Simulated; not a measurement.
# BCl₂ (doublet): correlated methods under varied settings at distance B1–Cl2 = 1.937 Å

What do other methods and options give for BCl₂ (doublet) at this geometry, and how long do they take?

Computed with an electronic-structure code, Gaussian basis. Level: the settings change from run to run.

36 further runs of the same task are left out: 12 for a known fault of the program, 1 for a mislabelled method, 18 that didn't finish, 5 set aside as unsound or not needed.

## (1) The system

The geometry derives from a PBE0/def2-TZVP stationary point (not a proven minimum). One bond is set to the value named and the two fragments are kept rigid.

3 atoms, charge 0, spin multiplicity 2.

Atoms are counted from 1 here; the program's logs count them from 0.

Bond lengths: B1–Cl2 1.937 Å, B1–Cl3 1.720 Å. Angles: Cl2–B1–Cl3 125.4°.

## (2) CASSCF(3,3)/cc-pVDZ

in.yaml

```yaml
crystal:
  periodic: [false, false, false]
  atoms:
    - {symbol: B, position_ang: [0.000000, -0.727258, 0.083679]}
    - {symbol: Cl, position_ang: [0.000000, 0.160623, -1.637842]}
    - {symbol: Cl, position_ang: [0.000000, 0.061146, 1.612325]}
basis:
  gaussian: {orbitals: cc-pVDZ, point_charges: [{charge: 0.50, position_ang: [4.581, 0.574, 0.234]}]}
magnetization: {spin_polarized: false, initial_magnetization: 1}
correlation: {active_space: {window: {electrons: 3, orbitals: 3}, states: [{multiplicity: 2, weights: [0.5, 1]}]}}
output: {forces: true}
```

Command:

```
> dft run in.yaml --threads 1 --pin off --events-out ev --progress --plain --max-ram 2393MiB
```

Output:

```text
Functional definition: HF
  name "HF"
  cite "Fock, Z. Phys. 61, 126 (1930) doi:10.1007/BF01340294"
  parent pbe
  exchange = exact_x
  correlation = 0
954 factors; integrals over basis functions are off by at most 1.7e-7 eV
mean field evaluation 1: about -25677.6941 eV, gradient 1.6e1 eV
mean field evaluation 2: about -25677.7248 eV, gradient 1.6e1 eV
mean field evaluation 4: about -25679.2867 eV, gradient 2.3e0 eV
mean field evaluation 8: about -25679.3744 eV, gradient 1.6e-1 eV
mean field -25679.37465514 eV, -943.6996124711 hartree, gradient 3.6e-6 eV, S^2 0.750000; 0 other end points of the search recorded, 0 dependent functions left out
reference -25679.37465514 eV, -943.6996124711 hartree; 20, 19 occupied and 30, 31 virtual orbitals, 954 factors
state -25679.32643229 eV, -943.6978403141 hartree
state -25676.90005662 eV, -943.6086726527 hartree
the calculation of the forces begins
Total energy: -25677.70884851 eV, -943.6383952065 hartree
Atom 0 at     0.000000    -0.727258     0.083679 Å, force    -0.059124     2.420231    -2.935885 eV/Å
Atom 1 at     0.000000     0.160623    -1.637842 Å, force     0.049873    -1.925941     2.390515 eV/Å
Atom 2 at     0.000000     0.061146     1.612325 Å, force     0.023561    -0.503946     0.556719 eV/Å
Dipole moment:    -0.055801    -0.216384     0.177724 e Å
```

Wall time 2.2 s (1 thread of Arm Neoverse V1, shared host).

From the report: 9 determinants; active occupations (of the averaged states) 1.97, 0.67, 0.36.

## (3) NEVPT2(15,9)/cc-pVDZ

in.yaml

```yaml
crystal:
  periodic: [false, false, false]
  atoms:
    - {symbol: B, position_ang: [0.000000, -0.727258, 0.083679]}
    - {symbol: Cl, position_ang: [0.000000, 0.160623, -1.637842]}
    - {symbol: Cl, position_ang: [0.000000, 0.061146, 1.612325]}
basis:
  gaussian: {orbitals: cc-pVDZ}
magnetization: {spin_polarized: false, initial_magnetization: 1}
correlation: {method: sc_nevpt2, electrons: valence, active_space: {window: {electrons: 15, orbitals: 9}}}
output: {forces: true}
```

Same command.

Output, shortened:

```text
Functional definition: HF
  name "HF"
  cite "Fock, Z. Phys. 61, 126 (1930) doi:10.1007/BF01340294"
  parent pbe
[...]
521 factors; integrals over basis functions are off by at most 1.0e-3 eV
[...]
mean field -25679.39182625 eV, -943.7002434977 hartree, gradient 5.2e-6 eV, S^2 0.750000; 0 other end points of the search recorded, 0 dependent functions left out
reference -25679.39182625 eV, -943.7002434977 hartree; 20, 19 occupied and 30, 31 virtual orbitals, 521 factors
state -25679.84822523 eV, -943.7170158510 hartree
state -25679.84822523 eV, -943.7170158510 hartree; corrected -25687.55602249 eV, -944.0002721757 hartree
WARN: 1 active orbitals are nearly empty or full. The corrections depend on them more than the energy does, and are more stable in an active space without them
[...]
Total energy: -25687.55602249 eV, -944.0002721757 hartree
Atom 0 at     0.000000    -0.727258     0.083679 Å, force     0.000000     1.092439    -2.539381 eV/Å
Atom 1 at     0.000000     0.160623    -1.637842 Å, force    -0.000000    -1.209556     2.606120 eV/Å
Atom 2 at     0.000000     0.061146     1.612325 Å, force    -0.000000     0.117117    -0.066739 eV/Å
Dipole moment:    -0.000000    -0.008823     0.238990 e Å
```

It took 3.8 s on 1 thread of Arm Neoverse V1, shared host.

From the report: 232 determinants; active occupations 2.00, 2.00, 2.00, 2.00, 2.00, 2.00, 1.98, 1.00, 0.03. The report marks this result as in doubt.

## (4) MP2 on ROHF/cc-pVDZ

Edit in.yaml of step 3 so:

```diff
@@ -9,3 +9,3 @@
 magnetization: {spin_polarized: false, initial_magnetization: 1}
-correlation: {method: sc_nevpt2, electrons: valence, active_space: {window: {electrons: 15, orbitals: 9}}}
+correlation: {method: mp2, electrons: outside_noble_gas}
 output: {forces: true}
```

Same command.

Output, shortened:

```text
Functional definition: HF
  name "HF"
  cite "Fock, Z. Phys. 61, 126 (1930) doi:10.1007/BF01340294"
  parent pbe
[...]
521 factors; integrals over basis functions are off by at most 1.0e-3 eV
[...]
mean field -25679.39182625 eV, -943.7002434977 hartree, gradient 5.2e-6 eV, S^2 0.750000; 0 other end points of the search recorded, 0 dependent functions left out
[...]
11 core orbitals not correlated: weight in the atoms' cores, before any rotation towards them, 1.000 or more for the frozen orbitals, at most 0.000 for the correlated occupied ones
reference -25679.39182625 eV, -943.7002434977 hartree; 9, 8 occupied and 30, 31 virtual orbitals, 521 factors
second order -8.93963073 eV of doubles, -0.02841037 eV of singles
[...]
Total energy: -25688.35986735 eV, -944.0298129293 hartree
Atom 0 at     0.000000    -0.727258     0.083679 Å, force     0.000000     1.135371    -2.672648 eV/Å
Atom 1 at     0.000000     0.160623    -1.637842 Å, force    -0.000000    -1.264714     2.692352 eV/Å
Atom 2 at     0.000000     0.061146     1.612325 Å, force    -0.000000     0.129343    -0.019704 eV/Å
Dipole moment:     0.000000    -0.006587     0.250572 e Å
```

It took 1.4 s on 1 thread of Arm Neoverse V1, shared host.

## (5) BCCD(T)/def2-SVP

in.yaml

```yaml
crystal:
  periodic: [false, false, false]
  atoms:
    - {symbol: B, position_ang: [0.000000, -0.727258, 0.083679]}
    - {symbol: Cl, position_ang: [0.000000, 0.160623, -1.637842]}
    - {symbol: Cl, position_ang: [0.000000, 0.061146, 1.612325]}
basis:
  gaussian: {orbitals: def2-SVP}
magnetization: {spin_polarized: true, initial_magnetization: 1}
hamiltonian: {xc: {name: B3LYP}}
correlation: {method: bccd_t, electrons: outside_noble_gas}
output: {forces: true}
```

Same command.

Output, shortened:

```text
Functional definition: B3LYP
  name "B3LYP"
  cite "Stephens, Devlin, Chabalowski & Frisch, J. Phys. Chem. 98, 11623 (1994) doi:10.1021/j100096a001"
  cite "Becke, Phys. Rev. A 38, 3098 (1988) doi:10.1103/PhysRevA.38.3098"
  cite "Lee, Yang & Parr, Phys. Rev. B 37, 785 (1988) doi:10.1103/PhysRevB.37.785"
  cite "Vosko, Wilk & Nusair, Can. J. Phys. 58, 1200 (1980) doi:10.1139/p80-159"
[...]
465 factors; integrals over basis functions are off by at most 9.8e-4 eV
[...]
mean field -25713.70360775 eV, -944.9611782107 hartree, gradient 6.7e-6 eV, S^2 0.752633; 0 other end points of the search recorded, 0 dependent functions left out
11 core orbitals not correlated: weight in the atoms' cores, before any rotation towards them, 1.000 or more for the frozen orbitals, at most 0.000 for the correlated occupied ones
reference -25670.19785664 eV, -943.3623713465 hartree; 9, 8 occupied and 30, 31 virtual orbitals, 465 factors
second order -9.28794371 eV of doubles, -0.30792994 eV of singles
cycle   1  -9.73438382 eV  change   -1.6e-1 eV  update   9.0e-2
[...]
cycle  13  -10.00169727 eV  change   -4.0e-7 eV  update   7.4e-7
perturbative correction -0.30140587 eV, -0.0110764613 hartree
[...]
Total energy: -25680.50095978 eV, -943.7410034031 hartree
Atom 0 at     0.000000    -0.727258     0.083679 Å, force     0.000000     1.246620    -2.568040 eV/Å
Atom 1 at     0.000000     0.160623    -1.637842 Å, force    -0.000000    -1.292317     2.713745 eV/Å
Atom 2 at     0.000000     0.061146     1.612325 Å, force    -0.000000     0.045697    -0.145705 eV/Å
Dipole moment:     0.000000     0.034860     0.228672 e Å
```

Run time: 11 s. Hardware: 1 thread of Arm Neoverse V1, shared host.

From the report: ⟨S²⟩ of the determinant 0.753 (pure doublet: 0.75); correlation -10.3031 eV; largest double amplitude 0.04.

## (6) HF/STO-3G

in.yaml

```yaml
crystal:
  periodic: [false, false, false]
  atoms:
    - {symbol: B, position_ang: [0.000000, -0.727258, 0.083679]}
    - {symbol: Cl, position_ang: [0.000000, 0.160623, -1.637842]}
    - {symbol: Cl, position_ang: [0.000000, 0.061146, 1.612325]}
basis:
  gaussian: {orbitals: STO-3G}
magnetization: {spin_polarized: false, initial_magnetization: 1}
hamiltonian: {xc: hf}
output: {forces: true, orbitals: {seedname: orbitals}}
```

Launched as before.

Output, shortened:

```text
Functional definition: HF
  name "HF"
  cite "Fock, Z. Phys. 61, 126 (1930) doi:10.1007/BF01340294"
  parent pbe
[...]
255 factors; integrals over basis functions are off by at most 4.0e-5 eV
[...]
mean field -25402.35645489 eV, -933.5193813817 hartree, gradient 4.7e-5 eV, S^2 0.750000; 0 other end points of the search recorded, 0 dependent functions left out
[...]
reference -25402.35645489 eV, -933.5193813817 hartree; 20, 19 occupied and 3, 4 virtual orbitals, 255 factors
Total energy: -25402.35645489 eV, -933.5193813817 hartree
Atom 0 at     0.000000    -0.727258     0.083679 Å, force    -0.000000     0.748885    -4.133674 eV/Å
Atom 1 at     0.000000     0.160623    -1.637842 Å, force     0.000000    -1.454256     3.244615 eV/Å
Atom 2 at     0.000000     0.061146     1.612325 Å, force    -0.000000     0.705371     0.889059 eV/Å
Dipole moment:    -0.000000    -0.293847     0.200229 e Å
```

It took 0.18 s on 1 thread of Arm Neoverse V1, shared host.

## (7) CCSD on UHF/6-31G*

in.yaml

```yaml
crystal:
  periodic: [false, false, false]
  atoms:
    - {symbol: B, position_ang: [0.000000, -0.727258, 0.083679]}
    - {symbol: Cl, position_ang: [0.000000, 0.160623, -1.637842]}
    - {symbol: Cl, position_ang: [0.000000, 0.061146, 1.612325]}
basis:
  gaussian: {orbitals: "6-31G*"}
magnetization: {spin_polarized: true, initial_magnetization: 1}
correlation: {method: ccsd, electrons: valence}
output: {forces: true}
```

Launched as before.

Output, shortened:

```text
Functional definition: HF
  name "HF"
  cite "Fock, Z. Phys. 61, 126 (1930) doi:10.1007/BF01340294"
  parent pbe
[...]
472 factors; integrals over basis functions are off by at most 8.4e-4 eV
[...]
mean field -25678.09882337 eV, -943.6527265182 hartree, gradient 2.8e-6 eV, S^2 0.754979; 1 other end points of the search recorded, 0 dependent functions left out
determinant -25678.09882337 eV, -943.6527265182 hartree, with singles and doubles -25687.48884289 eV, -943.9978033710 hartree
determinant -25675.52426692 eV, -943.5581133141 hartree, with singles and doubles -25685.06390243 eV, -943.9086884525 hartree
11 core orbitals not correlated: weight in the atoms' cores, before any rotation towards them, 1.000 or more for the frozen orbitals, at most 0.000 for the correlated occupied ones
reference -25678.09882337 eV, -943.6527265182 hartree; 9, 8 occupied and 33, 34 virtual orbitals, 472 factors
second order -8.57860368 eV of doubles, -0.00000000 eV of singles
cycle   1  -9.39040488 eV  change   -3.9e-4 eV  update   7.7e-4
[...]
cycle   9  -9.39074458 eV  change   -2.0e-7 eV  update   5.6e-7
[...]
Total energy: -25687.48956795 eV, -943.9978300163 hartree
Atom 0 at     0.000000    -0.727258     0.083679 Å, force    -0.000000     1.358026    -2.444087 eV/Å
Atom 1 at     0.000000     0.160623    -1.637842 Å, force     0.000000    -1.317253     2.798864 eV/Å
Atom 2 at     0.000000     0.061146     1.612325 Å, force    -0.000000    -0.040773    -0.354777 eV/Å
Dipole moment:     0.000000    -0.051076     0.239896 e Å
```

Run time: 7 s. Hardware: 1 thread of Arm Neoverse V1, shared host.

From the report: ⟨S²⟩ of the determinant 0.755 (pure doublet: 0.75); correlation -9.3907 eV; T1 0.017; largest double amplitude 0.04.

## (8) CCSD(T)/STO-3G

Edit in.yaml of step 7 so:

```diff
@@ -7,5 +7,6 @@
 basis:
-  gaussian: {orbitals: "6-31G*"}
+  gaussian: {orbitals: STO-3G}
 magnetization: {spin_polarized: true, initial_magnetization: 1}
-correlation: {method: ccsd, electrons: valence}
+hamiltonian: {xc: {name: r2SCAN}}
+correlation: {method: ccsd_t, electrons: valence, diis_vectors: 12}
 output: {forces: true}
```

The command is unchanged.

Output, shortened:

```text
Functional definition: r2SCAN
  name "r2SCAN"
  cite "Furness, Kaplan, Ning, Perdew & Sun, J. Phys. Chem. Lett. 11, 8208 (2020) doi:10.1021/acs.jpclett.0c02405"
  cite "Furness, Kaplan, Ning, Perdew & Sun, J. Phys. Chem. Lett. 11, 9248 (2020) doi:10.1021/acs.jpclett.0c03077"
  parent r2scan
[...]
255 factors; integrals over basis functions are off by at most 4.0e-5 eV
[...]
mean field -25439.05373245 eV, -934.8679814575 hartree, gradient 1.6e-6 eV, S^2 0.757163; 0 other end points of the search recorded, 0 dependent functions left out
11 core orbitals not correlated: weight in the atoms' cores, before any rotation towards them, 1.000 or more for the frozen orbitals, at most 0.000 for the correlated occupied ones
reference -25402.04120050 eV, -933.5077959964 hartree; 9, 8 occupied and 3, 4 virtual orbitals, 255 factors
second order -1.44009308 eV of doubles, -0.26379078 eV of singles
cycle   1  -1.55130458 eV  change    1.2e-1 eV  update   8.4e-2
[...]
cycle  12  -1.73219780 eV  change   -8.5e-7 eV  update   1.6e-6
perturbative correction -0.13010082 eV, -0.0047811169 hartree
[...]
Total energy: -25403.90349911 eV, -933.5762342082 hartree
Atom 0 at     0.000000    -0.727258     0.083679 Å, force    -0.000000     0.325327    -3.928724 eV/Å
Atom 1 at     0.000000     0.160623    -1.637842 Å, force     0.000000    -1.188790     2.704260 eV/Å
Atom 2 at     0.000000     0.061146     1.612325 Å, force     0.000000     0.863463     1.224464 eV/Å
Dipole moment:     0.000000    -0.191341     0.189494 e Å
```

Wall time 4 s (1 thread of Arm Neoverse V1, shared host).

From the report: ⟨S²⟩ of the determinant 0.757 (pure doublet: 0.75); correlation -1.8623 eV; T1 0.014; largest double amplitude 0.04. The orbitals are Kohn-Sham ones, so correlation energy and T1 don't compare with those on Hartree-Fock orbitals.

## (9) BCCD on UHF/cc-pVDZ

in.yaml

```yaml
crystal:
  periodic: [false, false, false]
  atoms:
    - {symbol: B, position_ang: [0.000000, -0.727258, 0.083679]}
    - {symbol: Cl, position_ang: [0.000000, 0.160623, -1.637842]}
    - {symbol: Cl, position_ang: [0.000000, 0.061146, 1.612325]}
basis:
  gaussian: {orbitals: cc-pVDZ}
magnetization: {spin_polarized: true, initial_magnetization: 1}
hamiltonian: {pseudopotentials: {relativity: scalar}}
correlation: {method: bccd, electrons: outside_noble_gas}
accuracy: high
output: {forces: true}
```

Same command.

Output, shortened:

```text
Functional definition: HF
  name "HF"
  cite "Fock, Z. Phys. 61, 126 (1930) doi:10.1007/BF01340294"
  parent pbe
[...]
1050 factors; integrals over basis functions are off by at most 3.9e-9 eV
[...]
mean field -25747.26790985 eV, -946.1946435620 hartree, gradient 6.4e-8 eV, S^2 0.755607; 1 other end points of the search recorded, 0 dependent functions left out
determinant -25747.26790985 eV, -946.1946435620 hartree, with singles and doubles -25756.98655982 eV, -946.5517973610 hartree
determinant -25744.61942820 eV, -946.0973136564 hartree, with singles and doubles -25754.49531781 eV, -946.4602459055 hartree
11 core orbitals not correlated: weight in the atoms' cores, before any rotation towards them, 1.000 or more for the frozen orbitals, at most 0.000 for the correlated occupied ones
reference -25747.26790985 eV, -946.1946435620 hartree; 9, 8 occupied and 30, 31 virtual orbitals, 1050 factors
second order -8.93604867 eV of doubles, -0.00000000 eV of singles
cycle   1  -9.69741336 eV  change    2.1e-2 eV  update   1.2e-2
[...]
cycle  20  -9.69618859 eV  change   2.2e-11 eV  update   1.4e-9
[...]
Total energy: -25756.96409844 eV, -946.5509719204 hartree
Relativity: scalar
Atom 0 at     0.000000    -0.727258     0.083679 Å, force    -0.000000     1.049810    -2.681461 eV/Å
Atom 1 at     0.000000     0.160623    -1.637842 Å, force     0.000000    -1.223508     2.590976 eV/Å
Atom 2 at     0.000000     0.061146     1.612325 Å, force    -0.000000     0.173698     0.090485 eV/Å
Dipole moment:     0.000000    -0.007836     0.244191 e Å
```

Wall time 22 s (1 thread of Arm Neoverse V1, shared host); peak memory 0.33 GiB.

From the report: ⟨S²⟩ of the determinant 0.756 (pure doublet: 0.75); correlation -9.6962 eV; largest double amplitude 0.04.

## (10) BCCD(T)/cc-pVDZ

in.yaml

```yaml
crystal:
  periodic: [false, false, false]
  atoms:
    - {symbol: B, position_ang: [0.000000, -0.727258, 0.083679]}
    - {symbol: Cl, position_ang: [0.000000, 0.160623, -1.637842]}
    - {symbol: Cl, position_ang: [0.000000, 0.061146, 1.612325]}
basis:
  gaussian: {orbitals: cc-pVDZ}
magnetization: {spin_polarized: false, initial_magnetization: 1}
hamiltonian: {xc: {name: PBE0}}
correlation: {method: bccd_t, electrons: outside_noble_gas, diis_vectors: 4}
accuracy: high
output: {forces: true}
```

Same command.

Output, shortened:

```text
Functional definition: PBE0
  name "PBE0"
  cite "Adamo & Barone, J. Chem. Phys. 110, 6158 (1999) doi:10.1063/1.478522"
  cite "Perdew, Burke & Ernzerhof, Phys. Rev. Lett. 77, 3865 (1996) doi:10.1103/PhysRevLett.77.3865"
  parent pbe
[...]
1050 factors; integrals over basis functions are off by at most 3.9e-9 eV
[...]
mean field -25712.40975657 eV, -944.9136300567 hartree, gradient 7.4e-8 eV, S^2 0.750000; 0 other end points of the search recorded, 0 dependent functions left out
[...]
11 core orbitals not correlated: weight in the atoms' cores, before any rotation towards them, 1.000 or more for the frozen orbitals, at most 0.000 for the correlated occupied ones
reference -25679.01758609 eV, -943.6864904255 hartree; 9, 8 occupied and 30, 31 virtual orbitals, 1050 factors
second order -9.31994679 eV of doubles, -0.25561254 eV of singles
cycle   1  -9.76464115 eV  change   -2.0e-1 eV  update   9.0e-2
[...]
cycle  25  -10.02564298 eV  change  -8.5e-10 eV  update   2.1e-9
perturbative correction -0.30582229 eV, -0.0112387617 hartree
[...]
Total energy: -25689.34905135 eV, -944.0661647710 hartree
Atom 0 at     0.000000    -0.727258     0.083679 Å, force     0.000000     0.940872    -2.700429 eV/Å
Atom 1 at     0.000000     0.160623    -1.637842 Å, force    -0.000000    -1.173597     2.483965 eV/Å
Atom 2 at     0.000000     0.061146     1.612325 Å, force     0.000000     0.232725     0.216463 eV/Å
Dipole moment:    -0.000000     0.011421     0.240979 e Å
```

Run time: 36 s. Hardware: 1 thread of Arm Neoverse V1, shared host; peak memory 0.37 GiB.

From the report: correlation -10.3315 eV; largest double amplitude 0.04.

## (11) The runs in one table

Where basis and cores are those of an earlier UCCSDT(Q)/cc-pVDZ run (-25689.4812 eV), and the state is the same kind, the miss against it is given. † marks a result that the program doubts.

| level | correlated | functions | energy (eV) | from UCCSDT(Q) (meV) | time |
| --- | --- | --- | --- | --- | --- |
| CASSCF(3,3)/cc-pVDZ (mean of several states, beside a point charge) |  | 50 | -25677.7088 |  | 2.2 s |
| NEVPT2(15,9)/cc-pVDZ † | valence | 50 | -25687.5560 |  | 3.8 s |
| MP2 on ROHF/cc-pVDZ | outside noble gas | 50 | -25688.3599 | 1121.3 | 1.4 s |
| BCCD(T)/def2-SVP (on B3LYP orbitals) | outside noble gas | 50 | -25680.5010 |  | 11 s |
| HF/STO-3G |  | 23 | -25402.3565 |  | 0.18 s |
| CCSD on UHF/6-31G* | valence | 53 | -25687.4896 |  | 7 s |
| CCSD(T)/STO-3G (on r2SCAN orbitals) | valence | 23 | -25403.9035 |  | 4 s |
| BCCD on UHF/cc-pVDZ (relativity set) | outside noble gas | 50 | -25756.9641 |  | 22 s |
| BCCD(T)/cc-pVDZ (on PBE0 orbitals) | outside noble gas | 50 | -25689.3491 | 132.1 | 36 s |

## (12) Results

```
quantity                                     value
    runs                                         9
quickest                         HF/STO-3G, 0.18 s
 slowest  BCCD(T)/cc-pVDZ (on PBE0 orbitals), 36 s
```

What this shows: Total energies in different bases, with other cores or another treatment of relativity can't be set against each other. BCCD(T)/cc-pVDZ (on PBE0 orbitals) took 197 times as long as HF/STO-3G; the jobs differ in more than the method. Among the correlated runs with a miss given, it spans +132 to +1121 meV. Cores frozen from Kohn-Sham orbitals shift the total energy.
